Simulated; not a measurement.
## Bulk modulus B0 of some elemental metals

Method: LDA (PAW). References are measured values corrected to a static lattice or taken at low temperature (these still hold zero-point motion). The table is a random draw of 6 from 35 solids with such references.

Values in GPa.

```tsv
solid	reference	LDA	error (%)
bcc K	3.75	4.48	+19.5
hcp Cd	53.8§ (50.7–53.8)	63.3	+17.7
hcp Ti	108	?	?
bcc Nb	173	191	+10.4
bcc Li	13.8 (13.1–13.9)	15.1	+9.4
body-centred tetragonal In	44.7†	49.8	+11.4
```

### Question
Estimate the withheld LDA value.

### Answer
The errors of the other rows run from +9.4 % to +19.5 %, with a median of +11.4 %; carried to the reference 108 it gives 120 GPa. The run gives 127 GPa (+17.6 %); the row was picked among those where that median comes within half of the row's own error. Over these 6 solids the mean error is +14.3 %, the mean absolute error 14.3 % (median 14.5 %), and the worst case bcc K at +19.5 %; the value is too high in 6 of 6 cases. Over all 35 the mean error is +15.7 % and the mean absolute error 15.7 % (median 11.8 %).

All these references are brought to a static lattice.

Spin–orbit coupling is left out, also for the solids with elements from indium on (body-centred tetragonal In); its size isn't shown.

† marks references with one source in our tables, § those from which another value on file, of any temperature, differs by over 15 %.

Brackets give a range of sources, which can hold other temperatures; the differing values behind § can lie outside it.

Differences are worked out from the printed values.

Each level is taken at its own relaxed cell. The program's density-functional and Hartree–Fock values are scalar-relativistic unless marked +SOC, with PAW data made under PBE.

The program's runs of these crystals have no spin polarisation.

Not in this set, of the elemental metals with a reference value in our tables and a result at some level: 6 for sources at odds (hcp Be, fcc Ca, antiferromagnetic bcc Cr, bcc Rb, hcp Sc and 1 more); 3 for a reference at room or unstated temperature (double-hcp La, hcp Lu, white tin (β-Sn)). These can be a level's worst cases. Values held back for tests aren't counted. Layered and molecular crystals are counted apart. The metals Ce to Yb are counted apart.

References as tabulated in Levämäki et al. (2014), arXiv:1402.3671; doi:10.1021/acs.jctc.3c00612; Mejia-Rodriguez and Trickey (2018), arXiv:1807.09216; Lejaeghere et al. (2013), arXiv:1204.2733.
